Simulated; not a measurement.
**Question.** In$_{2}$HgTe$_{4}$ in space group I-4 (No. 82; In on 2c, Hg on 2a, Te on 8g, In on 2b) is relaxed with DFT-PBE with PAW potentials. What lattice parameters of the conventional cell result?

**Answer.** a = 6.409 Å, c = 12.691 Å.

**Question.** Give the free coordinates with the occupied sites.

**Answer.** In one choice of origin and axes:

```json
[
 {"atom": "In", "site": "2c", "symmetry": "-4..", "x": "0.0000", "y": "0.5000", "z": "0.2500"},
 {"atom": "Hg", "site": "2a", "symmetry": "-4..", "x": "0.0000", "y": "0.0000", "z": "0.0000"},
 {"atom": "Te", "site": "8g", "symmetry": "1", "x": "0.2755", "y": "0.2296", "z": "0.1375"},
 {"atom": "In", "site": "2b", "symmetry": "-4..", "x": "0.0000", "y": "0.0000", "z": "0.5000"}
]
```

**Question.** Is it a metal or does it have a gap at this level?

**Answer.** A gap of 0.53 eV, direct.

Measured, for comparison: gap (eV) 0.86 [temperature not stated; as given in Sangtae Kim, Miso Lee, Changho Hong et al., Scientific Data (2020), doi:10.1038/s41597-020-00723-8] against 0.53 (no spin–orbit coupling). The calculation is for a static lattice.

The workflow started from an entry of the Crystallography Open Database (COD). Whether it is the stable phase at ambient conditions was not checked. The cell was relaxed with PBE under the symmetry of its start; whether a distortion lowers the energy is not shown. Spin–orbit coupling is left out wherever it is not named.

Potentials: the later of the program's two PAW sets.
